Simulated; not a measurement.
# BNH (doublet): PBE, r2SCAN, PBE0, B3LYP, wB97M-V, HSE06, B2PLYP, RPA-PBE over vertical spin and charge gaps, cc-pVTZ, part 2 of 3

Gaussian basis; cc-pVTZ, all electrons in the functionals, frozen cores in the correlation of double hybrids and RPA.

### 16 B3LYP, charge 1, singlet

File in.yaml:

```yaml
crystal:
  periodic: [false, false, false]
  atoms:
    - {symbol: B, position_ang: [0.000000, 0.000000, 1.153245]}
    - {symbol: N, position_ang: [0.000000, 0.000000, -0.080303]}
    - {symbol: H, position_ang: [0.000000, 0.000000, -1.072942]}
basis:
  gaussian: {orbitals: cc-pVTZ}
total_charge: 1
magnetization: {spin_polarized: true, initial_magnetization: 0}
hamiltonian: {xc: {name: B3LYP}}
```

The run is started by

```bash
$ dft run in.yaml --threads 1 --pin off --events-out ev --progress --plain --max-ram 2816MiB --backend cpu
```

Log, cut to the lines that bear on the results:

```text
Functional definition: B3LYP
  name "B3LYP"
  cite "Stephens, Devlin, Chabalowski & Frisch, J. Phys. Chem. 98, 11623 (1994) doi:10.1021/j100096a001"
  cite "Becke, Phys. Rev. A 38, 3098 (1988) doi:10.1103/PhysRevA.38.3098"
  cite "Lee, Yang & Parr, Phys. Rev. B 37, 785 (1988) doi:10.1103/PhysRevB.37.785"
  cite "Vosko, Wilk & Nusair, Can. J. Phys. 58, 1200 (1980) doi:10.1139/p80-159"
[...]
447 factors; their error is unknown
[...]
mean field -2169.32039512 eV, -79.7210541025 hartree, gradient 2.7e-6 eV, S^2 0.907044; 9 other end points of the search recorded, 0 dependent functions left out
reference -2169.32056258 eV, -79.7210602565 hartree; 6, 6 occupied and 68, 68 virtual orbitals, 447 factors
Total energy: -2169.32056258 eV, -79.7210602565 hartree
```

Wall time 5.5 s (1 thread of AMD EPYC 7R13, shared host).

From the report: ⟨S²⟩ of the determinant 0.907 (pure singlet: 0.00). The determinant is far from a pure spin state, so its energy mixes those of several spin states (harmless only where they are near-degenerate, as at dissociation).

From charge 0, doublet: +1128.2 kJ/mol.

### 17 B3LYP, charge 1, triplet

in.yaml: that of step 16 with these lines changed.

```diff
@@ -9,3 +9,3 @@
 total_charge: 1
-magnetization: {spin_polarized: true, initial_magnetization: 0}
+magnetization: {spin_polarized: true, initial_magnetization: 2}
 hamiltonian: {xc: {name: B3LYP}}
```

Launched as before.

Log, cut to the lines that bear on the results:

```text
Functional definition: B3LYP
  name "B3LYP"
  cite "Stephens, Devlin, Chabalowski & Frisch, J. Phys. Chem. 98, 11623 (1994) doi:10.1021/j100096a001"
  cite "Becke, Phys. Rev. A 38, 3098 (1988) doi:10.1103/PhysRevA.38.3098"
  cite "Lee, Yang & Parr, Phys. Rev. B 37, 785 (1988) doi:10.1103/PhysRevB.37.785"
  cite "Vosko, Wilk & Nusair, Can. J. Phys. 58, 1200 (1980) doi:10.1139/p80-159"
[...]
447 factors; their error is unknown
[...]
mean field -2169.43181134 eV, -79.7251485732 hartree, gradient 2.6e-5 eV, S^2 2.002687; 0 other end points of the search recorded, 0 dependent functions left out
reference -2169.43197936 eV, -79.7251547476 hartree; 7, 5 occupied and 67, 69 virtual orbitals, 447 factors
Total energy: -2169.43197936 eV, -79.7251547476 hartree
```

Wall time 0.86 s (1 thread of AMD EPYC 7R13, shared host).

From the report: ⟨S²⟩ of the determinant 2.003 (pure triplet: 2.00).

From charge 0, doublet: +1117.4 kJ/mol.

### 18 wB97M-V, charge 0, doublet

in.yaml: that of step 17 with these lines changed.

```diff
@@ -8,4 +8,4 @@
   gaussian: {orbitals: cc-pVTZ}
-total_charge: 1
-magnetization: {spin_polarized: true, initial_magnetization: 2}
-hamiltonian: {xc: {name: B3LYP}}
+magnetization: {spin_polarized: true, initial_magnetization: 1}
+hamiltonian: {xc: {name: wB97M-V}}
+output: {forces: true, orbitals: {seedname: orbitals}}
```

The command is unchanged.

Log:

```text
Functional definition: wB97M-V
  name "wB97M-V"
  cite "Mardirossian & Head-Gordon, J. Chem. Phys. 144, 214110 (2016) doi:10.1063/1.4952647"
  cite "Becke, J. Chem. Phys. 107, 8554 (1997) doi:10.1063/1.475007"
  cite "Vydrov & Van Voorhis, J. Chem. Phys. 133, 244103 (2010) doi:10.1063/1.3521275"
  # Of w^i u^j: cxij and so on, Table III.
  parameter omega = 0.3/bohr
  parameter cx = 0.15
  parameter cx01 = 1.007
  parameter cx10 = 0.259
  parameter css00 = 0.443
  parameter css04 = -1.437
  parameter css10 = -4.535
  parameter css20 = -3.390
  parameter css43 = 4.278
  parameter cos00 = 1.000
  parameter cos10 = 1.358
  parameter cos20 = 2.924
  parameter cos21 = -8.812
  parameter cos60 = -1.390
  parameter cos61 = 9.142
  parameter b = 6.0
  parameter c = 0.01
  gx(w, u) = 1 - cx + cx01*u + cx10*w
  gss(w, u) = css00 + css04*u^4 + css10*w + css20*w^2 + css43*w^4*u^3
  gos(w, u) = cos00 + cos10*w + (cos20 + cos21*u)*w^2 + (cos60 + cos61*u)*w^6
  exchange = spin_sum(e_x_unif_sr(omega)*gx(b97_w, b97_u_x)) + cx*exact_x_sr(omega) + exact_x_lr(omega)
  correlation = spin_sum(e_c_pw_mod_same_spin*gss(b97_w, b97_u_same))
      + integral(e_c_pw_mod_opposite_spin*gos(b97_w_opposite, b97_u_opposite)) + vv10(b, c)
447 factors; their error is unknown
87 factors; integrals over basis functions are off by at most 1.2e-4 eV
mean field evaluation 1: about -2173.7862 eV, gradient 3.9e1 eV
mean field evaluation 2: about -2169.1783 eV, gradient 5.1e1 eV
mean field evaluation 4: about -2179.9572 eV, gradient 1.3e0 eV
mean field evaluation 8: about -2179.9790 eV, gradient 7.2e-2 eV
mean field evaluation 16: about -2179.9770 eV, gradient 6.4e-5 eV
mean field -2179.97698196 eV, -80.1126764455 hartree, gradient 6.4e-5 eV, S^2 0.762371; 0 other end points of the search recorded, 0 dependent functions left out
the calculation of the forces begins
reference -2179.97701397 eV, -80.1126776221 hartree; 7, 6 occupied and 67, 68 virtual orbitals, 447 factors
Total energy: -2179.97701397 eV, -80.1126776221 hartree
Atom 0 at     0.000000     0.000000     1.153245 Å, force     0.000000     0.000000     0.024118 eV/Å
Atom 1 at     0.000000     0.000000    -0.080303 Å, force     0.000000    -0.000000    -0.060141 eV/Å
Atom 2 at     0.000000     0.000000    -1.072942 Å, force    -0.000000    -0.000000     0.036023 eV/Å
Dipole moment:     0.000000     0.000000    -0.073171 e Å
```

Wall time 2.9 s (1 thread of AMD EPYC 7R13, shared host).

From the report: ⟨S²⟩ of the determinant 0.762 (pure doublet: 0.75).

### 19 wB97M-V, charge 0, quartet

in.yaml: that of step 18 with these lines changed.

```diff
@@ -8,3 +8,3 @@
   gaussian: {orbitals: cc-pVTZ}
-magnetization: {spin_polarized: true, initial_magnetization: 1}
+magnetization: {spin_polarized: true, initial_magnetization: 3}
 hamiltonian: {xc: {name: wB97M-V}}
```

Same command.

Log:

```text
Functional definition: wB97M-V
  name "wB97M-V"
  cite "Mardirossian & Head-Gordon, J. Chem. Phys. 144, 214110 (2016) doi:10.1063/1.4952647"
  cite "Becke, J. Chem. Phys. 107, 8554 (1997) doi:10.1063/1.475007"
  cite "Vydrov & Van Voorhis, J. Chem. Phys. 133, 244103 (2010) doi:10.1063/1.3521275"
  # Of w^i u^j: cxij and so on, Table III.
  parameter omega = 0.3/bohr
  parameter cx = 0.15
  parameter cx01 = 1.007
  parameter cx10 = 0.259
  parameter css00 = 0.443
  parameter css04 = -1.437
  parameter css10 = -4.535
  parameter css20 = -3.390
  parameter css43 = 4.278
  parameter cos00 = 1.000
  parameter cos10 = 1.358
  parameter cos20 = 2.924
  parameter cos21 = -8.812
  parameter cos60 = -1.390
  parameter cos61 = 9.142
  parameter b = 6.0
  parameter c = 0.01
  gx(w, u) = 1 - cx + cx01*u + cx10*w
  gss(w, u) = css00 + css04*u^4 + css10*w + css20*w^2 + css43*w^4*u^3
  gos(w, u) = cos00 + cos10*w + (cos20 + cos21*u)*w^2 + (cos60 + cos61*u)*w^6
  exchange = spin_sum(e_x_unif_sr(omega)*gx(b97_w, b97_u_x)) + cx*exact_x_sr(omega) + exact_x_lr(omega)
  correlation = spin_sum(e_c_pw_mod_same_spin*gss(b97_w, b97_u_same))
      + integral(e_c_pw_mod_opposite_spin*gos(b97_w_opposite, b97_u_opposite)) + vv10(b, c)
447 factors; their error is unknown
87 factors; integrals over basis functions are off by at most 1.2e-4 eV
mean field evaluation 1: about -2171.4429 eV, gradient 2.2e1 eV
mean field evaluation 2: about -2172.4572 eV, gradient 1.5e1 eV
mean field evaluation 4: about -2173.3511 eV, gradient 5.6e-1 eV
mean field evaluation 8: about -2173.3523 eV, gradient 9.9e-2 eV
mean field evaluation 16: about -2173.3523 eV, gradient 7.1e-5 eV
mean field evaluation 32: about -2171.4429 eV, gradient 2.2e1 eV
mean field -2173.80980344 eV, -79.8860368151 hartree, gradient 1.1e-5 eV, S^2 3.753704; 3 other end points of the search recorded, 0 dependent functions left out
the calculation of the forces begins
reference -2173.80983352 eV, -79.8860379205 hartree; 8, 5 occupied and 66, 69 virtual orbitals, 447 factors
Total energy: -2173.80983352 eV, -79.8860379205 hartree
Atom 0 at     0.000000     0.000000     1.153245 Å, force     0.000000     0.000000    11.802762 eV/Å
Atom 1 at     0.000000     0.000000    -0.080303 Å, force     0.000000    -0.000000   -11.721199 eV/Å
Atom 2 at     0.000000     0.000000    -1.072942 Å, force    -0.000000    -0.000000    -0.081563 eV/Å
Dipole moment:    -0.000000     0.000000    -0.573123 e Å
```

It took 8.5 s on 1 thread of AMD EPYC 7R13, shared host.

From the report: ⟨S²⟩ of the determinant 3.754 (pure quartet: 3.75).

From charge 0, doublet: +595.0 kJ/mol.

### 20 wB97M-V, charge 1, singlet

in.yaml: that of step 19 with these lines changed.

```diff
@@ -8,4 +8,5 @@
   gaussian: {orbitals: cc-pVTZ}
-magnetization: {spin_polarized: true, initial_magnetization: 3}
+total_charge: 1
+magnetization: {spin_polarized: true, initial_magnetization: 0}
 hamiltonian: {xc: {name: wB97M-V}}
-output: {forces: true, orbitals: {seedname: orbitals}}
+output: {orbitals: {seedname: orbitals}}
```

Launched as before.

Log, cut to the lines that bear on the results:

```text
Functional definition: wB97M-V
  name "wB97M-V"
  cite "Mardirossian & Head-Gordon, J. Chem. Phys. 144, 214110 (2016) doi:10.1063/1.4952647"
  cite "Becke, J. Chem. Phys. 107, 8554 (1997) doi:10.1063/1.475007"
  cite "Vydrov & Van Voorhis, J. Chem. Phys. 133, 244103 (2010) doi:10.1063/1.3521275"
  # Of w^i u^j: cxij and so on, Table III.
[...]
  gx(w, u) = 1 - cx + cx01*u + cx10*w
[...]
      + integral(e_c_pw_mod_opposite_spin*gos(b97_w_opposite, b97_u_opposite)) + vv10(b, c)
447 factors; their error is unknown
87 factors; integrals over basis functions are off by at most 1.2e-4 eV
[...]
mean field -2168.34351461 eV, -79.6851544058 hartree, gradient 7.8e-6 eV, S^2 0.971166; 8 other end points of the search recorded, 0 dependent functions left out
reference -2168.34354578 eV, -79.6851555515 hartree; 6, 6 occupied and 68, 68 virtual orbitals, 447 factors
Total energy: -2168.34354578 eV, -79.6851555515 hartree
```

Wall time 21 s (1 thread of AMD EPYC 7R13, shared host).

From the report: ⟨S²⟩ of the determinant 0.971 (pure singlet: 0.00). The determinant is far from a pure spin state, so its energy mixes those of several spin states (harmless only where they are near-degenerate, as at dissociation).

From charge 0, doublet: +1122.5 kJ/mol.

### 21 wB97M-V, charge 1, triplet

in.yaml: that of step 20 with these lines changed.

```diff
@@ -9,3 +9,3 @@
 total_charge: 1
-magnetization: {spin_polarized: true, initial_magnetization: 0}
+magnetization: {spin_polarized: true, initial_magnetization: 2}
 hamiltonian: {xc: {name: wB97M-V}}
```

Launched as before.

Log, cut to the lines that bear on the results:

```text
Functional definition: wB97M-V
  name "wB97M-V"
  cite "Mardirossian & Head-Gordon, J. Chem. Phys. 144, 214110 (2016) doi:10.1063/1.4952647"
  cite "Becke, J. Chem. Phys. 107, 8554 (1997) doi:10.1063/1.475007"
  cite "Vydrov & Van Voorhis, J. Chem. Phys. 133, 244103 (2010) doi:10.1063/1.3521275"
  # Of w^i u^j: cxij and so on, Table III.
[...]
  gx(w, u) = 1 - cx + cx01*u + cx10*w
[...]
      + integral(e_c_pw_mod_opposite_spin*gos(b97_w_opposite, b97_u_opposite)) + vv10(b, c)
447 factors; their error is unknown
87 factors; integrals over basis functions are off by at most 1.2e-4 eV
[...]
mean field -2168.48246260 eV, -79.6902606504 hartree, gradient 3.6e-5 eV, S^2 2.002388; 0 other end points of the search recorded, 0 dependent functions left out
reference -2168.48249336 eV, -79.6902617809 hartree; 7, 5 occupied and 67, 69 virtual orbitals, 447 factors
Total energy: -2168.48249336 eV, -79.6902617809 hartree
```

Wall time 1.9 s (1 thread of AMD EPYC 7R13, shared host).

From the report: ⟨S²⟩ of the determinant 2.002 (pure triplet: 2.00).

From charge 0, doublet: +1109.1 kJ/mol.

### 22 HSE06, charge 0, doublet

File in.yaml:

```yaml
crystal:
  periodic: [false, false, false]
  atoms:
    - {symbol: B, position_ang: [0.000000, 0.000000, 1.153245]}
    - {symbol: N, position_ang: [0.000000, 0.000000, -0.080303]}
    - {symbol: H, position_ang: [0.000000, 0.000000, -1.072942]}
basis:
  gaussian: {orbitals: cc-pVTZ}
magnetization: {spin_polarized: true, initial_magnetization: 1}
hamiltonian: {xc: {name: HSE06}}
```

Same command.

Log, cut to the lines that bear on the results:

```text
Functional definition: HSE06
  name "HSE06"
  cite "Heyd, Scuseria & Ernzerhof, J. Chem. Phys. 118, 8207 (2003) doi:10.1063/1.1564060"
  cite "Krukau, Vydrov, Izmaylov & Scuseria, J. Chem. Phys. 125, 224106 (2006) doi:10.1063/1.2404663"
  cite "Heyd & Scuseria, J. Chem. Phys. 120, 7274 (2004) doi:10.1063/1.1668634"
  cite "Ernzerhof & Perdew, J. Chem. Phys. 109, 3313 (1998) doi:10.1063/1.476928"
[...]
  # The whole range is PBE's own exchange, as in plane waves. The composition of these papers is wPBEh.
[...]
450 factors; their error is unknown
37 factors; integrals over basis functions are off by at most 3.8e-5 eV
[...]
mean field -2177.95818624 eV, -80.0384870712 hartree, gradient 1.3e-5 eV, S^2 0.768896; 0 other end points of the search recorded, 0 dependent functions left out
reference -2177.95821532 eV, -80.0384881398 hartree; 7, 6 occupied and 67, 68 virtual orbitals, 450 factors
Total energy: -2177.95821532 eV, -80.0384881398 hartree
```

Run time: 0.82 s. Hardware: 1 thread of AMD EPYC 7R13, shared host.

From the report: ⟨S²⟩ of the determinant 0.769 (pure doublet: 0.75).

### 23 HSE06, charge 1, singlet

in.yaml: that of step 22 with these lines changed.

```diff
@@ -8,3 +8,4 @@
   gaussian: {orbitals: cc-pVTZ}
-magnetization: {spin_polarized: true, initial_magnetization: 1}
+total_charge: 1
+magnetization: {spin_polarized: true, initial_magnetization: 0}
 hamiltonian: {xc: {name: HSE06}}
```

Same command.

Log, cut to the lines that bear on the results:

```text
Functional definition: HSE06
  name "HSE06"
  cite "Heyd, Scuseria & Ernzerhof, J. Chem. Phys. 118, 8207 (2003) doi:10.1063/1.1564060"
  cite "Krukau, Vydrov, Izmaylov & Scuseria, J. Chem. Phys. 125, 224106 (2006) doi:10.1063/1.2404663"
  cite "Heyd & Scuseria, J. Chem. Phys. 120, 7274 (2004) doi:10.1063/1.1668634"
  cite "Ernzerhof & Perdew, J. Chem. Phys. 109, 3313 (1998) doi:10.1063/1.476928"
[...]
  # The whole range is PBE's own exchange, as in plane waves. The composition of these papers is wPBEh.
[...]
450 factors; their error is unknown
37 factors; integrals over basis functions are off by at most 3.8e-5 eV
[...]
mean field -2166.34026682 eV, -79.6115364076 hartree, gradient 5.4e-6 eV, S^2 1.014099; 8 other end points of the search recorded, 0 dependent functions left out
reference -2166.34029624 eV, -79.6115374888 hartree; 6, 6 occupied and 68, 68 virtual orbitals, 450 factors
Total energy: -2166.34029624 eV, -79.6115374888 hartree
```

Wall time 5.5 s (1 thread of AMD EPYC 7R13, shared host).

From the report: ⟨S²⟩ of the determinant 1.014 (pure singlet: 0.00). The determinant is far from a pure spin state, so its energy mixes those of several spin states (harmless only where they are near-degenerate, as at dissociation).

From charge 0, doublet: +1121.0 kJ/mol.

### 24 B2PLYP, charge 0, doublet

in.yaml: that of step 23 with these lines changed.

```diff
@@ -8,4 +8,4 @@
   gaussian: {orbitals: cc-pVTZ}
-total_charge: 1
-magnetization: {spin_polarized: true, initial_magnetization: 0}
-hamiltonian: {xc: {name: HSE06}}
+magnetization: {spin_polarized: true, initial_magnetization: 1}
+hamiltonian: {xc: {name: B2PLYP}}
+correlation: {electrons: outside_noble_gas}
```

The command is unchanged.

Log, cut to the lines that bear on the results:

```text
Functional definition: B2PLYP
  name "B2PLYP"
  cite "Grimme, J. Chem. Phys. 124, 034108 (2006) doi:10.1063/1.2148954"
  cite "Becke, Phys. Rev. A 38, 3098 (1988) doi:10.1103/PhysRevA.38.3098"
  cite "Lee, Yang & Parr, Phys. Rev. B 37, 785 (1988) doi:10.1103/PhysRevB.37.785"
[...]
441 factors; integrals over basis functions are off by at most 9.9e-4 eV
[...]
mean field -2176.63118419 eV, -79.9897206455 hartree, gradient 2.7e-6 eV, S^2 0.770191; 2 other end points of the search recorded, 0 dependent functions left out
2 core orbitals not correlated: weight in the atoms' cores, before any rotation towards them, 1.000 or more for the frozen orbitals, at most 0.000 for the correlated occupied ones
reference -2176.63129544 eV, -79.9897247339 hartree; 5, 4 occupied and 67, 68 virtual orbitals, 441 factors
second order -9.16012656 eV of doubles, -0.00000000 eV of singles
Total energy: -2179.10452962 eV, -80.0806144133 hartree
```

It took 1.7 s on 1 thread of AMD EPYC 7R13, shared host.

From the report: ⟨S²⟩ of the determinant 0.770 (pure doublet: 0.75).

### 25 B2PLYP, charge 0, quartet

in.yaml: that of step 24 with these lines changed.

```diff
@@ -8,3 +8,3 @@
   gaussian: {orbitals: cc-pVTZ}
-magnetization: {spin_polarized: true, initial_magnetization: 1}
+magnetization: {spin_polarized: true, initial_magnetization: 3}
 hamiltonian: {xc: {name: B2PLYP}}
```

The command is unchanged.

Log, cut to the lines that bear on the results:

```text
Functional definition: B2PLYP
  name "B2PLYP"
  cite "Grimme, J. Chem. Phys. 124, 034108 (2006) doi:10.1063/1.2148954"
  cite "Becke, Phys. Rev. A 38, 3098 (1988) doi:10.1103/PhysRevA.38.3098"
  cite "Lee, Yang & Parr, Phys. Rev. B 37, 785 (1988) doi:10.1103/PhysRevB.37.785"
[...]
441 factors; integrals over basis functions are off by at most 9.9e-4 eV
[...]
mean field -2171.13194560 eV, -79.7876273547 hartree, gradient 2.4e-6 eV, S^2 3.755249; 4 other end points of the search recorded, 0 dependent functions left out
2 core orbitals not correlated: weight in the atoms' cores, before any rotation towards them, 1.000 or more for the frozen orbitals, at most 0.000 for the correlated occupied ones
reference -2171.13205327 eV, -79.7876313114 hartree; 6, 3 occupied and 66, 69 virtual orbitals, 441 factors
second order -6.82269568 eV of doubles, -0.00000000 eV of singles
Total energy: -2172.97418110 eV, -79.8553282606 hartree
```

It took 2.4 s on 1 thread of AMD EPYC 7R13, shared host.

From the report: ⟨S²⟩ of the determinant 3.755 (pure quartet: 3.75).

From charge 0, doublet: +591.5 kJ/mol.

### 26 B2PLYP, charge 1, singlet

in.yaml: that of step 25 with these lines changed.

```diff
@@ -8,3 +8,4 @@
   gaussian: {orbitals: cc-pVTZ}
-magnetization: {spin_polarized: true, initial_magnetization: 3}
+total_charge: 1
+magnetization: {spin_polarized: true, initial_magnetization: 0}
 hamiltonian: {xc: {name: B2PLYP}}
```

Launched as before.

Log, cut to the lines that bear on the results:

```text
Functional definition: B2PLYP
  name "B2PLYP"
  cite "Grimme, J. Chem. Phys. 124, 034108 (2006) doi:10.1063/1.2148954"
  cite "Becke, Phys. Rev. A 38, 3098 (1988) doi:10.1103/PhysRevA.38.3098"
  cite "Lee, Yang & Parr, Phys. Rev. B 37, 785 (1988) doi:10.1103/PhysRevB.37.785"
[...]
441 factors; integrals over basis functions are off by at most 9.9e-4 eV
[...]
mean field -2165.63691646 eV, -79.5856887586 hartree, gradient 2.4e-6 eV, S^2 1.015847; 7 other end points of the search recorded, 0 dependent functions left out
2 core orbitals not correlated: weight in the atoms' cores, before any rotation towards them, 1.000 or more for the frozen orbitals, at most 0.000 for the correlated occupied ones
reference -2165.63702101 eV, -79.5856926005 hartree; 4, 4 occupied and 68, 68 virtual orbitals, 441 factors
second order -6.59213617 eV of doubles, -0.00000000 eV of singles
Total energy: -2167.41689777 eV, -79.6511018652 hartree
```

It took 3.5 s on 1 thread of AMD EPYC 7R13, shared host.

From the report: ⟨S²⟩ of the determinant 1.016 (pure singlet: 0.00). The determinant is far from a pure spin state, so its energy mixes those of several spin states (harmless only where they are near-degenerate, as at dissociation).

From charge 0, doublet: +1127.7 kJ/mol.

### 27 B2PLYP, charge 1, triplet

in.yaml: that of step 26 with these lines changed.

```diff
@@ -9,3 +9,3 @@
 total_charge: 1
-magnetization: {spin_polarized: true, initial_magnetization: 0}
+magnetization: {spin_polarized: true, initial_magnetization: 2}
 hamiltonian: {xc: {name: B2PLYP}}
```

The command is unchanged.

Log, cut to the lines that bear on the results:

```text
Functional definition: B2PLYP
  name "B2PLYP"
  cite "Grimme, J. Chem. Phys. 124, 034108 (2006) doi:10.1063/1.2148954"
  cite "Becke, Phys. Rev. A 38, 3098 (1988) doi:10.1103/PhysRevA.38.3098"
  cite "Lee, Yang & Parr, Phys. Rev. B 37, 785 (1988) doi:10.1103/PhysRevB.37.785"
[...]
441 factors; integrals over basis functions are off by at most 9.9e-4 eV
[...]
mean field -2165.75227274 eV, -79.5899280234 hartree, gradient 6.1e-6 eV, S^2 2.003799; 1 other end points of the search recorded, 0 dependent functions left out
2 core orbitals not correlated: weight in the atoms' cores, before any rotation towards them, 1.000 or more for the frozen orbitals, at most 0.000 for the correlated occupied ones
reference -2165.75237804 eV, -79.5899318931 hartree; 5, 3 occupied and 67, 69 virtual orbitals, 441 factors
second order -6.64834695 eV of doubles, -0.00000000 eV of singles
Total energy: -2167.54743171 eV, -79.6558988990 hartree
```

Wall time 1.2 s (1 thread of AMD EPYC 7R13, shared host).

From the report: ⟨S²⟩ of the determinant 2.004 (pure triplet: 2.00).

From charge 0, doublet: +1115.1 kJ/mol.

### 28 RPA-PBE, charge 0, doublet

File in.yaml:

```yaml
crystal:
  periodic: [false, false, false]
  atoms:
    - {symbol: B, position_ang: [0.000000, 0.000000, 1.153245]}
    - {symbol: N, position_ang: [0.000000, 0.000000, -0.080303]}
    - {symbol: H, position_ang: [0.000000, 0.000000, -1.072942]}
basis:
  gaussian: {orbitals: cc-pVTZ}
magnetization: {spin_polarized: true, initial_magnetization: 1}
hamiltonian: {xc: {name: PBE}}
correlation: {method: rpa, electrons: outside_noble_gas}
```

The command is unchanged.

Log, cut to the lines that bear on the results:

```text
Functional definition: PBE
  name "PBE"
  cite "Perdew, Burke & Ernzerhof, Phys. Rev. Lett. 77, 3865 (1996) doi:10.1103/PhysRevLett.77.3865"
  parent pbe
[...]
441 factors; integrals over basis functions are off by at most 9.9e-4 eV
[...]
mean field -2177.97061461 eV, -80.0389438054 hartree, gradient 4.0e-6 eV, S^2 0.765274; 0 other end points of the search recorded, 0 dependent functions left out
2 core orbitals not correlated: weight in the atoms' cores, before any rotation towards them, 1.000 or more for the frozen orbitals, at most 0.000 for the correlated occupied ones
reference -2167.73936447 eV, -79.6629522978 hartree; 5, 4 occupied and 67, 68 virtual orbitals, 441 factors
Total energy: -2179.78925842 eV, -80.1057777325 hartree
```

Run time: 0.98 s. Hardware: 1 thread of AMD EPYC 7R13, shared host.

From the report: ⟨S²⟩ of the determinant 0.765 (pure doublet: 0.75).

(Part 2 of 3 ends here.)
